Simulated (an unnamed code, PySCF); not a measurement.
For zinc-blende AlP, Hartree–Fock (unnamed code, plane waves, PAW) gives:

| Quantity | Result |
|---|---|
| lattice parameter a | 5.538 Å |
| bulk modulus B0 | 95.0 GPa |

Question: What does CCSD(T) (GTH pseudopotentials with an all-electron correction, Gaussian basis; PySCF) give for the same quantities?

Answer: 
- lattice constant a: 5.465 Å, uncertain by about 0.02 Å (decreases by 1.3 %)
- bulk modulus: 92.8 GPa, uncertain by at least 3 % (2.3 % lower, so no clear change)

For comparison: lattice constant a 5.451 Å (measured, static lattice: zero-point anharmonic expansion removed; as tabulated in Mejia-Rodriguez and Trickey (2018), arXiv:1807.09216).

Changes are worked out from the printed values.

Unless a cell is named, each level is at its own relaxed cell (Hartree–Fock 21.23, CCSD(T) 20.40 Å³/atom).

The unnamed code's density-functional and Hartree–Fock values are scalar-relativistic unless marked +SOC, with PAW data made under PBE.
